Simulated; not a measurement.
# BP+ (quartet): inputs that go wrong at distance B1–P2 = 2.000 Å

2 inputs are run for BP+ (quartet) as typed; the log has to tell whether the result can be used and what must change.

The runs use an electronic-structure code, Gaussian basis; the settings change from run to run.

15 further runs of the same task are left out: 9 that didn't finish, 6 set aside as unsound or not needed. Runs told in other sessions of the task aren't counted.

## 1. What is computed

The geometry derives from a PBE0/def2-TZVP stationary point (not a proven minimum). One bond is set to the value named and the two fragments are kept rigid.

2 atoms, charge 1, spin multiplicity 4.

Atoms are counted from 1 here; the program's logs count them from 0.

Bond lengths: B1–P2 2.000 Å.

## 2. Attempt 1

in.yaml

```yaml
crystal:
  periodic: [false, false, false]
  atoms:
    - {symbol: B, position_ang: [0.000000, 0.000000, 0.000000]}
    - {symbol: P, position_ang: [0.000000, 0.000000, 2.000000]}
basis:
  gaussian: {orbitals: def2-SVPD}
total_charge: 1
magnetization: {spin_polarized: false, initial_magnetization: 3}
hamiltonian: {xc: {name: PBE0}}
correlation: {method: ccsd_t, frozen_orbitals: {B: 9}}
scf: {lower_state_search: off}
```

Started as:

```
$ dft run in.yaml --threads 1 --pin off --events-out ev --progress --plain --max-ram 2393MiB
```

The program printed:

```text
Functional definition: PBE0
  name "PBE0"
  cite "Adamo & Barone, J. Chem. Phys. 110, 6158 (1999) doi:10.1063/1.478522"
  cite "Perdew, Burke & Ernzerhof, Phys. Rev. Lett. 77, 3865 (1996) doi:10.1103/PhysRevLett.77.3865"
  parent pbe
  parameter a = 0.25
  parameter kappa = 0.804
  parameter beta = 0.06672455060314922
  exchange = (1 - a)*pbe_x(kappa = kappa, mu = beta*pi^2/3) + a*exact_x
  correlation = pbe_c(beta = beta)
these checks for a lower state are left out or cut short: stability, starts, cluster_reference, orbital_swaps, neighbouring_geometries, increment
Error: "frozen_orbitals" has no count for P
```

Run time: 0.06 s. Hardware: 1 thread of Intel Xeon at 2.80GHz, shared host.

Diagnosis: The run was refused. The frozen-orbital counts are incomplete or too large. Fix: leave frozen_orbitals out, or give each element a count that its core has.

## 3. Attempt 2

in.yaml

```yaml
crystal:
  periodic: [false, false, false]
  atoms:
    - {symbol: B, position_ang: [0.000000, 0.000000, 0.000000]}
    - {symbol: P, position_ang: [0.000000, 0.000000, 2.000000]}
basis:
  gaussian: {orbitals: "6-31G*"}
total_charge: 1
magnetization: {spin_polarized: false, initial_magnetization: 4}
correlation: {method: fic_mrcisd_q, electrons: valence, active_space: {window: {electrons: 3, orbitals: 4}}}
accuracy: high
```

The command is unchanged.

The program printed:

```text
Error: a molecule whose nuclei and cores have a total charge of 20 cannot have a net charge of 1 together with 4 unpaired electrons
```

Wall time 0.03 s (1 thread of Intel Xeon at 2.80GHz, shared host).

Diagnosis: The run was refused. The number of unpaired electrons doesn't fit the electron count. Fix: make charge and initial_magnetization agree.

## 4. Summary

```
attempt                 level    ended                                                            cause    time
      1     CCSD(T)/def2-SVPD  refused            the frozen-orbital counts are incomplete or too large  0.06 s
      2  MRCISD+Q(3,4)/6-31G*  refused  the number of unpaired electrons doesn't fit the electron count  0.03 s
```

2 refused.
